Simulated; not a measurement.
# Si2 (triplet): one geometry, many settings at distance Si1–Si2 = 3.668 Å

Aim: run Si2 (triplet) at one geometry under a spread of methods and options, and see what each costs and gives.

The runs use an electronic-structure code, Gaussian basis; the settings change from run to run.

24 further runs of the same task are left out: 1 for a mislabelled method, 20 that didn't finish, 3 set aside as unsound or not needed.

## (1) What is computed

The geometry derives from a PBE0/def2-TZVP stationary point (not a proven minimum). One bond is set to the value named and the two fragments are kept rigid.

2 atoms, charge 0, spin multiplicity 3.

Atoms are counted from 1 here; the program's logs count them from 0.

No contacts short enough for the rule that draws bonds.

Coordinates:

```
atom   x (Å)   y (Å)   z (Å)
 Si1  0.0000  0.0000  0.0000
 Si2  0.0000  0.0000  3.6680
```

## (2) NEVPT4(SD)(2,4)/cc-pVDZ

Contents of in.yaml:

```yaml
crystal:
  periodic: [false, false, false]
  atoms:
    - {symbol: Si, position_ang: [0.000000, 0.000000, 0.000000]}
    - {symbol: Si, position_ang: [0.000000, 0.000000, 3.668000]}
basis:
  gaussian: {orbitals: cc-pVDZ}
magnetization: {spin_polarized: false, initial_magnetization: 2}
correlation: {method: fic_nevpt4_sd, electrons: valence, active_space: {window: {electrons: 2, orbitals: 4}, states: [{multiplicity: 3, weights: [0.5, 1]}]}}
```

Run with:

```
$ dft run in.yaml --threads 1 --pin off --events-out ev --progress --plain --max-ram 2393MiB
```

The log of the run, shortened:

```text
Functional definition: HF
  name "HF"
  cite "Fock, Z. Phys. 61, 126 (1930) doi:10.1007/BF01340294"
  parent pbe
[...]
652 factors; integrals over basis functions are off by at most 1.1e-7 eV
[...]
mean field -15718.68078277 eV, -577.6508642623 hartree, gradient 2.0e-6 eV, S^2 2.000000; 30 other end points of the search recorded, 0 dependent functions left out
reference -15718.61359451 eV, -577.6483951393 hartree; 15, 13 occupied and 21, 23 virtual orbitals, 652 factors
state -15718.73067416 eV, -577.6526977371 hartree
state -15718.62478876 eV, -577.6488065203 hartree
state -15718.73067416 eV, -577.6526977371 hartree; corrected -15723.51404250 eV, -577.8284832813 hartree
state -15718.62478876 eV, -577.6488065203 hartree; corrected -15723.37631175 eV, -577.8234217697 hartree
Total energy: -15723.42222200 eV, -577.8251089402 hartree
```

Wall time 6 s (1 thread of Arm Neoverse V1, shared host).

From the report: 4 determinants; active occupations (of the averaged states) 0.55, 0.55, 0.45, 0.45.

## (3) CCSD(T) on ROHF/cc-pVDZ

Contents of in.yaml:

```yaml
crystal:
  periodic: [false, false, false]
  atoms:
    - {symbol: Si, position_ang: [0.000000, 0.000000, 0.000000]}
    - {symbol: Si, position_ang: [0.000000, 0.000000, 3.668000]}
basis:
  gaussian: {orbitals: cc-pVDZ}
magnetization: {spin_polarized: false, initial_magnetization: 2}
correlation: {method: ccsd_t, electrons: all}
scf: {lower_state_search: off}
output: {forces: true}
```

Launched as before.

The log of the run, shortened:

```text
Functional definition: HF
  name "HF"
  cite "Fock, Z. Phys. 61, 126 (1930) doi:10.1007/BF01340294"
  parent pbe
[...]
372 factors; integrals over basis functions are off by at most 5.3e-4 eV
[...]
mean field -15718.68076609 eV, -577.6508636494 hartree, gradient 2.5e-6 eV, S^2 2.000000; 0 other end points of the search recorded, 0 dependent functions left out
reference -15718.68076609 eV, -577.6508636494 hartree; 15, 13 occupied and 21, 23 virtual orbitals, 372 factors
second order -3.59298062 eV of doubles, -0.12055079 eV of singles
cycle   1  -4.44972337 eV  change   -7.6e-1 eV  update   1.1e-1
[...]
cycle  27  -4.98652218 eV  change    7.4e-9 eV  update   4.4e-8
perturbative correction -0.32638321 eV, -0.0119943616 hartree
WARN: these amplitudes may be one of several solutions (largest doubles amplitude 0.33, level shift 0.11 eV)
[...]
Total energy: -15723.99367148 eV, -577.8461093213 hartree
Atom 0 at     0.000000     0.000000     0.000000 Å, force     0.000000    -0.000000     0.873573 eV/Å
Atom 1 at     0.000000     0.000000     3.668000 Å, force     0.000000    -0.000000    -0.873572 eV/Å
Dipole moment:    -0.000000     0.000000    -0.000000 e Å
Checks for a lower state left out: starts, cluster_reference, orbital_swaps, neighbouring_geometries, increment
```

Wall time 12 s (1 thread of Arm Neoverse V1, shared host).

From the report: correlation -5.3129 eV; T1 0.021; largest double amplitude 0.33. The report flags that the cluster equations may have other roots.

## (4) CASSCF(4,7)/def2-SVPD

Contents of in.yaml:

```yaml
crystal:
  periodic: [false, false, false]
  atoms:
    - {symbol: Si, position_ang: [0.000000, 0.000000, 0.000000]}
    - {symbol: Si, position_ang: [0.000000, 0.000000, 3.668000]}
basis:
  gaussian: {orbitals: def2-SVPD}
magnetization: {spin_polarized: false, initial_magnetization: 2}
correlation: {active_space: {window: {electrons: 4, orbitals: 7}}}
```

Same command.

The log of the run, shortened:

```text
Functional definition: HF
  name "HF"
  cite "Fock, Z. Phys. 61, 126 (1930) doi:10.1007/BF01340294"
  parent pbe
[...]
460 factors; integrals over basis functions are off by at most 5.7e-4 eV
[...]
mean field -15713.45271900 eV, -577.4587364625 hartree, gradient 1.9e-6 eV, S^2 2.000000; 25 other end points of the search recorded, 0 dependent functions left out
reference -15713.45271900 eV, -577.4587364625 hartree; 15, 13 occupied and 33, 35 virtual orbitals, 460 factors
state -15714.93273557 eV, -577.5131260684 hartree
[...]
Total energy: -15714.93273557 eV, -577.5131260684 hartree
```

It took 14 s on 1 thread of Arm Neoverse V1, shared host.

From the report: 441 determinants; active occupations 1.56, 1.00, 0.99, 0.43, 0.01, 0.01, 0.00.

## (5) All runs side by side

 † marks a result that the program doubts.

```
                                           level  correlated  functions  energy (eV)  time
NEVPT4(SD)(2,4)/cc-pVDZ (mean of several states)     valence         36  -15723.4222   6 s
                       CCSD(T) on ROHF/cc-pVDZ †         all         36  -15723.9937  12 s
                           CASSCF(4,7)/def2-SVPD                     48  -15714.9327  14 s
```

## (6) Outcome

| quantity | value |
| --- | --- |
| runs | 3 |
| quickest | NEVPT4(SD)(2,4)/cc-pVDZ (mean of several states), 6 s |
| slowest | CASSCF(4,7)/def2-SVPD, 14 s |

What this shows: Total energies in different bases, with other cores or another treatment of relativity can't be set against each other. CASSCF(4,7)/def2-SVPD took 2 times as long as NEVPT4(SD)(2,4)/cc-pVDZ (mean of several states); the jobs differ in more than the method.
